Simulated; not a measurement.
CoSi₂ (fluorite or antifluorite type): measured values beside static-lattice DFT from the program (plane waves, PAW), each functional on its own relaxed cell.

Basis and source of the measured values:
- a, V: room temperature; as given in Ganesh Hegde, R. Chris Bowen, Applied Physics Letters (2014), arXiv:1405.1317
- ΔH_f: room temperature; 298 K; as given in Amanda Wang, Ryan Kingsbury, Matthew McDermott et al., Scientific Reports (2021), doi:10.1038/s41598-021-94550-5

| quantity | measured | LDA | PBE | PBEsol |
|---|---|---|---|---|
| a (Å) | ___ | 5.274 | 5.360 | 5.313 |
| V (Å³/atom) | ___ | 12.23 | 12.83 | 12.50 |
| ΔH_f (eV/atom) | ___ | -0.62 | -0.46 | -0.58 |

Some entries are withheld; supply them.


- a (Å), measured: 5.365
- V (Å³/atom), measured: 12.87
- ΔH_f (eV/atom), measured: -0.36

Where the basis is not the static lattice, differences also hold thermal and zero-point effects, which the calculations leave out.

All cells were relaxed under the symmetry of their starts (and spin orders); stability against distortions was not tested throughout. Named crystals with no word on spin ran without spin polarisation.

Potentials: the earlier of the program's two PAW sets. The files were generated under PBE; for other functionals the program regenerates the frozen cores, and for LDA and PBEsol the local potential too.

The program is a plane-wave DFT code.

Formation energies count from the lowest solids of the elements computed at the same level, not from gases.
